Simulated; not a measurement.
For tetradymite Bi2Se3, PBE (PAW) gives:

```
Property                           Value
------------------------------  --------
equilibrium lattice constant a   4.190 Å
c axis length                   31.380 Å
```

Task: What does HSE06-D3(BJ) (PAW) give for the same quantities?

Result: 
- lattice constant a: 4.090 Å (decreases by 2.4 %)
- lattice parameter c: 28.240 Å (falls by 10 %)

For comparison: lattice constant a 4.143 Å (measured, temperature not stated, no zero-point or thermal correction; as tabulated in Luo et al. (2012), arXiv:1308.1523); lattice parameter c 28.636 Å (measured, temperature not stated, not corrected to a static lattice; as tabulated in Luo et al. (2012), arXiv:1308.1523).

Changes are worked out from the printed values.

Unless a cell is named, each level is at its own relaxed cell (PBE 31.80, HSE06-D3(BJ) 27.28 Å³/atom).

Levels without +SOC leave out spin–orbit coupling, which shifts energies and cells of such heavy elements.

Caveats: for a layered or molecular solid the relaxed cell lies over 5 % above the published volume, where the minimum can be shallow (PBE); the cell comes from a level without a dispersion term, which matters for the spacing of layers, chains or molecules (PBE). The program's density-functional and Hartree–Fock values are scalar-relativistic unless marked +SOC, with PAW data made under PBE.
